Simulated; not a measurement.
System: SiH2, charge 0, singlet. SiH2 (SMILES [SiH2]).
B3LYP-D3(BJ)/def2-TZVP minimum from the program:
```
Si
H 1 1.5232
H 1 1.5232 2 91.51
```
Charge 0, spin multiplicity 1.

Total energies in hartree. Radicals and triplets start from unrestricted determinants; spin-orbit coupling is neglected. Correlated methods leave the cores frozen. No relativity. For partners of very few electrons the exact lower level stands in for a higher one. The restricted determinant of H2Si ([SiH2], singlet) is unstable towards broken spin symmetry in at least one set run.

```tsv
species	HF/cc-pV(T+d)Z	CCSD(T)/cc-pV(T+d)Z	HF/cc-pV(Q+d)Z	CCSD(T)/cc-pV(Q+d)Z	CCSD(T)/cc-pV(5+d)Z	CCSDT(Q)/cc-pV(5+d)Z
1: SiH2 (SMILES [SiH2])	-290.03171	-290.17226	-290.03456	-290.18089	-290.18322	-290.18412
2: Si (triplet)	-288.85649	-288.93344	-288.85845	-288.93781	-288.93909	-288.93984
3: H (doublet)	-0.49981	-0.49981	-0.49995	-0.49995	-0.49999	-0.49999
```

Problem. Work out the enthalpy of formation at 298 K (by atomisation, with harmonic B3LYP-D3(BJ) thermal terms and the atoms' measured values of the G2/97 table; no spin-orbit terms) in kcal/mol: take Hartree-Fock from cc-pV(Q+d)Z, extrapolate the CCSD(T) correlation energy as X^-3 (X = 3, 4), and add CCSDT(Q) - CCSD(T) in cc-pV(5+d)Z. The further terms named in the bracket sum to +0.34542 hartree. 1 hartree = 627.51 kcal/mol.

Solution. 
Species 1: correlation (64·(-0.14633) - 27·(-0.14055))/37 = -0.15055; step -0.00090; E1 = -290.03456 + (-0.15055) + (-0.00090) = -290.18601
Species 2: correlation (64·(-0.07936) - 27·(-0.07695))/37 = -0.08112; step -0.00075; E2 = -288.85845 + (-0.08112) + (-0.00075) = -288.94032
Species 3: correlation (64·(0.00000) - 27·(0.00000))/37 = 0.00000; step +0.00000; E3 = -0.49995 + (0.00000) + (+0.00000) = -0.49995
+1·E1 -1·E2 -2·E3 +0.34542 = 0.09963 hartree = 62.5 kcal/mol. Measured: 65.2 kcal/mol, 272.8 kJ/mol (G2/97 table in ASE (Curtiss et al.)); atomic spin-orbit terms, which the calculations lack, would raise the computed values. The composite differs from it by -2.7 kcal/mol; core, relativistic and spin-orbit terms are not in it. So large a gap may also come from the table's measured values (for SiH2 or for the Si atom); the table was not checked at its source.
